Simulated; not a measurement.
ZnSiP₂ (chalcopyrite): measured values beside static-lattice DFT from the program (plane waves, PAW), each functional on its own relaxed cell.

Basis and source of the measured values:
- a, c: room temperature; 293 K; as given in Aaron D. Martinez, Emily L. Warren, Prashun Gorai et al., Energy & Environmental Science (2015), arXiv:1506.05371
- gap: single crystal, optical; temperature not stated; as given in Aaron D. Martinez, Emily L. Warren, Prashun Gorai et al., Energy & Environmental Science (2015), arXiv:1506.05371

```json
[
 {"quantity": "a (Å)", "measured": "5.399", "LDA": "?", "r²SCAN": "5.377"},
 {"quantity": "c (Å)", "measured": "10.450", "LDA": "?", "r²SCAN": "10.466"},
 {"quantity": "gap (eV)", "measured": "2.10", "LDA": "?", "r²SCAN": "1.55"}
]
```

**Question.** Fill in the missing entries.

**Answer.** 
- a (Å), LDA: 5.306
- c (Å), LDA: 10.381
- gap (eV), LDA: 1.11

Where the basis is not the static lattice, differences also hold thermal and zero-point effects, which the calculations leave out.

All cells were relaxed under the symmetry of their starts (and spin orders); stability against distortions was not tested throughout.

Potentials: the later of the program's two PAW sets.

The program is a plane-wave DFT code.
